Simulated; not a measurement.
**AlP+ (doublet): one geometry, many settings at distance Al1–P2 = 4.436 Å**

Aim: run AlP+ (doublet) at one geometry under a spread of methods and options, and see what each costs and gives.

Method: the settings change from run to run; program: unnamed code, Gaussian basis.

22 further runs of the same task are left out: 8 for a known fault of the program, 1 for a mislabelled method, 9 that didn't finish, 4 set aside as unsound or not needed.

## Step 1: What is computed

The geometry derives from a PBE0/def2-TZVP stationary point (not a proven minimum). One bond is set to the value named and the two fragments are kept rigid.

2 atoms, charge 1, spin multiplicity 2.

Atoms are counted from 1 here; the program's logs count them from 0.

No contacts short enough for the rule that draws bonds.

As a file:

| atom | x (Å) | y (Å) | z (Å) |
| --- | --- | --- | --- |
| Al1 | 0.0000 | 0.0000 | 0.0000 |
| P2 | 0.0000 | 0.0000 | 4.4360 |

## Step 2: NEVPT2(1,2)/def2-SVP

The input, in.yaml:

```yaml
crystal:
  periodic: [false, false, false]
  atoms:
    - {symbol: Al, position_ang: [0.000000, 0.000000, 0.000000]}
    - {symbol: P, position_ang: [0.000000, 0.000000, 4.436000]}
basis:
  gaussian: {orbitals: def2-SVP}
total_charge: 1
magnetization: {spin_polarized: false, initial_magnetization: 1}
correlation: {method: sc_nevpt2, electrons: outside_noble_gas, active_space: {window: {electrons: 1, orbitals: 2}}}
scf: {lower_state_search: full}
```

Command:

```bash
dft run in.yaml --threads 1 --pin off --events-out ev --progress --plain --max-ram 2393MiB
```

Output:

```text
Functional definition: HF
  name "HF"
  cite "Fock, Z. Phys. 61, 126 (1930) doi:10.1007/BF01340294"
  parent pbe
  exchange = exact_x
  correlation = 0
318 factors; integrals over basis functions are off by at most 2.5e-4 eV
mean field evaluation 1: about -15839.4748 eV, gradient 6.8e0 eV
mean field evaluation 2: about -15839.4850 eV, gradient 6.7e0 eV
mean field evaluation 4: about -15839.7672 eV, gradient 4.3e-1 eV
mean field evaluation 8: about -15839.7708 eV, gradient 2.7e-3 eV
mean field evaluation 16: about -15839.4321 eV, gradient 2.9e0 eV
mean field evaluation 32: about -15839.4885 eV, gradient 1.0e-4 eV
mean field evaluation 64: about -15839.7706 eV, gradient 1.1e-1 eV
mean field evaluation 96: about -15838.9282 eV, gradient 8.9e0 eV
mean field evaluation 128: about -15839.7696 eV, gradient 3.0e-1 eV
mean field evaluation 160: about -15838.8828 eV, gradient 7.8e0 eV
mean field evaluation 192: about -15815.4343 eV, gradient 1.5e1 eV
mean field evaluation 224: about -15839.2586 eV, gradient 1.4e0 eV
mean field evaluation 256: about -15839.4855 eV, gradient 3.1e-1 eV
mean field -15839.77078784 eV, -582.1008398707 hartree, gradient 2.3e-6 eV, S^2 0.750000; 21 other end points of the search recorded, 0 dependent functions left out
reference -15839.77078784 eV, -582.1008398707 hartree; 14, 13 occupied and 22, 23 virtual orbitals, 318 factors
state -15839.77078784 eV, -582.1008398707 hartree
state -15839.77078784 eV, -582.1008398707 hartree; corrected -15842.37592743 eV, -582.1965769848 hartree
WARN: 1 active orbitals are nearly empty or full. The corrections depend on them more than the energy does, and are more stable in an active space without them
Total energy: -15842.37592743 eV, -582.1965769848 hartree
```

Run time: 1.9 s. Hardware: 1 thread of Arm Neoverse V1, shared host.

From the report: 1 determinant; active occupations 1.00, 0.00. The report marks this result as in doubt.

## Step 3: HF/6-31G

The input, in.yaml:

```yaml
crystal:
  periodic: [false, false, false]
  atoms:
    - {symbol: Al, position_ang: [0.000000, 0.000000, 0.000000]}
    - {symbol: P, position_ang: [0.000000, 0.000000, 4.436000]}
basis:
  gaussian: {orbitals: 6-31G}
total_charge: 1
magnetization: {spin_polarized: false, initial_magnetization: 1}
hamiltonian: {xc: hf}
scf: {lower_state_search: light}
output: {forces: true, orbitals: {seedname: orbitals}}
```

The command is unchanged.

Output, shortened:

```text
Functional definition: HF
  name "HF"
  cite "Fock, Z. Phys. 61, 126 (1930) doi:10.1007/BF01340294"
  parent pbe
[...]
278 factors; integrals over basis functions are off by at most 1.4e-4 eV
[...]
mean field -15844.06198222 eV, -582.2585383557 hartree, gradient 1.0e-5 eV, S^2 0.750000; 3 other end points of the search recorded, 0 dependent functions left out
[...]
reference -15844.06198222 eV, -582.2585383557 hartree; 14, 13 occupied and 12, 13 virtual orbitals, 278 factors
Total energy: -15844.06198222 eV, -582.2585383557 hartree
Atom 0 at     0.000000     0.000000     0.000000 Å, force    -0.000000     0.000000     0.217944 eV/Å
Atom 1 at     0.000000     0.000000     4.436000 Å, force    -0.000000    -0.000000    -0.217944 eV/Å
Dipole moment:     0.000000     0.000000    -2.056885 e Å
```

Run time: 0.36 s. Hardware: 1 thread of Arm Neoverse V1, shared host.

## Step 4: CCSD(T) on ROHF/cc-pVTZ

The input, in.yaml:

```yaml
crystal:
  periodic: [false, false, false]
  atoms:
    - {symbol: Al, position_ang: [0.000000, 0.000000, 0.000000]}
    - {symbol: P, position_ang: [0.000000, 0.000000, 4.436000]}
basis:
  gaussian: {orbitals: cc-pVTZ}
total_charge: 1
magnetization: {spin_polarized: false, initial_magnetization: 1}
correlation: {method: ccsd_t, electrons: valence}
output: {forces: true}
```

The command is unchanged.

Output, shortened:

```text
Functional definition: HF
  name "HF"
  cite "Fock, Z. Phys. 61, 126 (1930) doi:10.1007/BF01340294"
  parent pbe
[...]
409 factors; integrals over basis functions are off by at most 7.5e-4 eV
[...]
mean field -15845.47062140 eV, -582.3103048908 hartree, gradient 6.7e-6 eV, S^2 0.750000; 15 other end points of the search recorded, 0 dependent functions left out
[...]
determinant -15845.47062140 eV, -582.3103048908 hartree, with singles and doubles -15849.97355317 eV, -582.4757845810 hartree
determinant -15845.21562152 eV, -582.3009338179 hartree, with singles and doubles -15849.74326181 eV, -582.4673215298 hartree
determinant -15845.01434947 eV, -582.2935372064 hartree, with singles and doubles -15849.62593695 eV, -582.4630099205 hartree
determinant -15845.47062140 eV, -582.3103048908 hartree, with singles and doubles -15849.93670193 eV, -582.4744303228 hartree
[...]
determinant -15845.01434947 eV, -582.2935372064 hartree, with singles and doubles -15849.58656289 eV, -582.4615629507 hartree
unrestricted determinant -15846.97601083 eV, -582.3656269318 hartree, S^2 1.7980
10 core orbitals not correlated: weight in the atoms' cores, before any rotation towards them, 1.000 or more for the frozen orbitals, at most 0.000 for the correlated occupied ones
reference -15845.47062140 eV, -582.3103048908 hartree; 4, 3 occupied and 54, 55 virtual orbitals, 409 factors
second order -3.32078837 eV of doubles, -0.08084006 eV of singles
cycle   1  -4.46608116 eV  change   -6.3e-7 eV  update   3.1e-6
[...]
cycle   7  -4.46608209 eV  change   -9.1e-8 eV  update   1.0e-7
perturbative correction -0.16549202 eV, -0.0060817197 hartree
[...]
Total energy: -15850.10219551 eV, -582.4805121000 hartree
Atom 0 at     0.000000     0.000000     0.000000 Å, force     0.000000    -0.000000     0.257726 eV/Å
Atom 1 at     0.000000     0.000000     4.436000 Å, force    -0.000000     0.000000    -0.257726 eV/Å
Dipole moment:    -0.000000    -0.000000    -1.973423 e Å
```

Wall time 22 s (1 thread of Arm Neoverse V1, shared host); peak memory 0.25 GiB.

From the report: correlation -4.6316 eV; T1 0.019; largest double amplitude 0.23.

## Step 5: CASSCF(3,8)/cc-pVDZ

The input, in.yaml:

```yaml
crystal:
  periodic: [false, false, false]
  atoms:
    - {symbol: Al, position_ang: [0.000000, 0.000000, 0.000000]}
    - {symbol: P, position_ang: [0.000000, 0.000000, 4.436000]}
basis:
  gaussian: {orbitals: cc-pVDZ}
total_charge: 1
magnetization: {spin_polarized: false, initial_magnetization: 1}
correlation: {active_space: {window: {electrons: 3, orbitals: 8}, states: [{multiplicity: 2, weights: [0.5, 1, 0.5, 1]}, {multiplicity: 4, weights: [1]}], root: 0}}
scf: {lower_state_search: off}
output: {forces: true}
```

Launched as before.

Output, shortened:

```text
Functional definition: HF
  name "HF"
  cite "Fock, Z. Phys. 61, 126 (1930) doi:10.1007/BF01340294"
  parent pbe
[...]
632 factors; integrals over basis functions are off by at most 1.1e-7 eV
[...]
mean field -15845.08854105 eV, -582.2962636968 hartree, gradient 9.2e-7 eV, S^2 0.750000; 0 other end points of the search recorded, 0 dependent functions left out
reference -15845.08854105 eV, -582.2962636968 hartree; 14, 13 occupied and 22, 23 virtual orbitals, 632 factors
state -15845.96599186 eV, -582.3285094192 hartree
state -15845.96599186 eV, -582.3285094192 hartree
state -15845.92227789 eV, -582.3269029605 hartree
state -15845.89833183 eV, -582.3260229591 hartree
state -15847.80529132 eV, -582.3961024277 hartree
an earlier search ended where averaged states of different weights were degenerate, so these states were given the mean of their weights and the orbitals were optimised with it
[...]
Total energy: -15845.96599186 eV, -582.3285094192 hartree
Atom 0 at     0.000000     0.000000     0.000000 Å, force    -0.000000     0.000000     0.164435 eV/Å
Atom 1 at     0.000000     0.000000     4.436000 Å, force     0.000000    -0.000000    -0.164435 eV/Å
Dipole moment:    -0.000000    -0.000000    -2.100786 e Å
Checks for a lower state left out: stability, starts, cluster_reference, orbital_swaps, neighbouring_geometries, increment
```

Wall time 3.5 s (1 thread of Arm Neoverse V1, shared host).

From the report: 224 determinants; active occupations (of the averaged states) 1.17, 0.91, 0.91, 0.01, 0.00, 0.00, 0.00, 0.00.

## Step 6: CASCI(3,6)/STO-3G

The input, in.yaml:

```yaml
crystal:
  periodic: [false, false, false]
  atoms:
    - {symbol: Al, position_ang: [0.000000, 0.000000, 0.000000]}
    - {symbol: P, position_ang: [0.000000, 0.000000, 4.436000]}
basis:
  gaussian: {orbitals: STO-3G}
total_charge: 1
magnetization: {spin_polarized: false, initial_magnetization: 1}
correlation: {active_space: {window: {electrons: 3, orbitals: 6}, fixed_orbitals: true}}
output: {forces: true}
```

Same command.

Output, shortened:

```text
Functional definition: HF
  name "HF"
  cite "Fock, Z. Phys. 61, 126 (1930) doi:10.1007/BF01340294"
  parent pbe
[...]
179 factors; integrals over basis functions are off by at most 8.0e-6 eV
[...]
mean field -15663.78672132 eV, -575.6335447124 hartree, gradient 7.2e-7 eV, S^2 0.750000; 15 other end points of the search recorded, 0 dependent functions left out
reference -15663.78672132 eV, -575.6335447124 hartree; 14, 13 occupied and 4, 5 virtual orbitals, 179 factors
state -15664.49510195 eV, -575.6595772204 hartree
[...]
Total energy: -15664.49510195 eV, -575.6595772204 hartree
Atom 0 at     0.000000     0.000000     0.000000 Å, force    -0.000000     0.000000     0.044568 eV/Å
Atom 1 at     0.000000     0.000000     4.436000 Å, force     0.000000    -0.000000    -0.044568 eV/Å
Dipole moment:    -0.000000    -0.000000    -2.340058 e Å
```

Run time: 0.27 s. Hardware: 1 thread of Arm Neoverse V1, shared host.

From the report: 22 determinants; active occupations 1.14, 1.00, 0.86, 0.00, 0.00, 0.00.

(Continued in part 2 of 2.)
